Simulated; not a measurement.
# AlBH (quartet): inputs that go wrong at angle B1–Al2–H3 = 104.0°

3 inputs are run for AlBH (quartet) as typed; the log has to tell whether the result can be used and what must change.

The runs use an electronic-structure code, Gaussian basis; the settings change from run to run.

10 further runs of the same task are left out: 1 for a mislabelled method, 8 that didn't finish, 1 set aside as unsound or not needed.

## Step 1: The system

The geometry derives from a PBE0/def2-TZVP stationary point (not a proven minimum). One angle is set to the value named; bond lengths are kept.

3 atoms, charge 0, spin multiplicity 4.

Atoms are counted from 1 here; the program's logs count them from 0.

Bond lengths: B1–Al2 1.937 Å, Al2–H3 1.577 Å. Angles: B1–Al2–H3 104.0°.

## Step 2: Input 1

in.yaml

```yaml
crystal:
  periodic: [false, false, false]
  atoms:
    - {symbol: B, position_ang: [0.835038, 0.000000, 1.133364]}
    - {symbol: Al, position_ang: [-0.357499, 0.000000, -0.393013]}
    - {symbol: H, position_ang: [0.613400, 0.000000, -1.635706]}
basis:
  gaussian: {orbitals: 6-31G}
magnetization: {spin_polarized: false, initial_magnetization: 3}
correlation: {method: fic_mrcisd_q, electrons: outside_noble_gas, active_space: {window: {electrons: 5, orbitals: 5}, places: [1, 2]}}
```

Command:

```bash
$ dft run in.yaml --threads 1 --pin off --events-out ev --progress --plain --max-ram 2393MiB
```

What it wrote:

```text
Error: invalid value for `correlation.active_space`: name one of window, places and ras
```

Run time: 0.03 s. Hardware: 1 thread of Arm Neoverse N1, shared host.

What is wrong: The run was refused. The active space is defined twice. Fix: keep one definition.

## Step 3: Input 2

in.yaml

```yaml
crystal:
  periodic: [false, false, false]
  atoms:
    - {symbol: B, position_ang: [0.835038, 0.000000, 1.133364]}
    - {symbol: Al, position_ang: [-0.357499, 0.000000, -0.393013]}
    - {symbol: H, position_ang: [0.613400, 0.000000, -1.635706]}
basis:
  gaussian: {orbitals: 6-31G}
magnetization: {spin_polarized: false, initial_magnetization: 3}
hamiltonian: {xc: pbe0}
correlation: {method: sc_nevpt2, electrons: outside_noble_gas, active_space: {window: {electrons: 5, orbitals: 5}}}
accuracy: high
```

Launched as before.

What it wrote:

```text
Error: invalid value for `correlation.active_space`: it starts from restricted Hartree–Fock orbitals; set hamiltonian.xc: hf without magnetization.spin_polarized
```

It took 0.03 s on 1 thread of Arm Neoverse N1, shared host.

Diagnosis: The run was refused. An active space is asked on a functional's orbitals. To mend it, start from Hartree-Fock.

## Step 4: Input 3

in.yaml

```yaml
crystal:
  periodic: [false, false, false]
  atoms:
    - {symbol: B, position_ang: [0.835038, 0.000000, 1.133364]}
    - {symbol: Al, position_ang: [-0.357499, 0.000000, -0.393013]}
    - {symbol: H, position_ang: [0.613400, 0.000000, -1.635706]}
basis:
  gaussian: {orbitals: def2-TZVPP}
magnetization: {spin_polarized: false, initial_magnetization: 3}
correlation: {method: ccsdtq, electrons: all}
scf: {omitted_lower_state_checks: [cluster_reference]}
```

The command is unchanged.

What it wrote:

```text
Functional definition: HF
  name "HF"
  cite "Fock, Z. Phys. 61, 126 (1930) doi:10.1007/BF01340294"
  parent pbe
  exchange = exact_x
  correlation = 0
these checks for a lower state are left out or cut short: cluster_reference
1049 factors; integrals over basis functions are off by at most 2.4e-7 eV
mean field evaluation 1: about -7264.2996 eV, gradient 1.0e1 eV
mean field evaluation 2: about -7264.3021 eV, gradient 1.0e1 eV
mean field evaluation 4: about -7265.6810 eV, gradient 2.3e0 eV
mean field evaluation 8: about -7265.9780 eV, gradient 3.4e-1 eV
mean field evaluation 16: about -7265.9860 eV, gradient 1.4e-6 eV
mean field evaluation 32: about -7265.0857 eV, gradient 7.7e-2 eV
mean field -7265.98602374 eV, -267.0200613101 hartree, gradient 1.4e-6 eV, S^2 3.750000; 7 other end points of the search recorded, 0 dependent functions left out
reference -7265.98602374 eV, -267.0200613101 hartree; 11, 8 occupied and 76, 79 virtual orbitals, 1049 factors
Error: with its amplitudes the run needs 518.68 GiB of memory by its plan, which may be too low or too high, and 2.33 GiB are given
refused for memory
```

Run time: 5.5 s. Hardware: 1 thread of Arm Neoverse N1, shared host.

**Diagnosis.** The run was refused for memory. The method is too large for the memory allowed. To mend it, freeze cores, shrink the basis or take a lower level.

## Step 5: Summary

| input | level | ended | cause | time |
| --- | --- | --- | --- | --- |
| 1 | MRCISD+Q(5,5)/6-31G | refused | the active space is defined twice | 0.03 s |
| 2 | NEVPT2(5,5)/6-31G | refused | an active space is asked on a functional's orbitals | 0.03 s |
| 3 | CCSDTQ on ROHF/def2-TZVPP | out of memory | the method is too large for the memory allowed | 5.5 s |

2 refused, 1 out of memory.
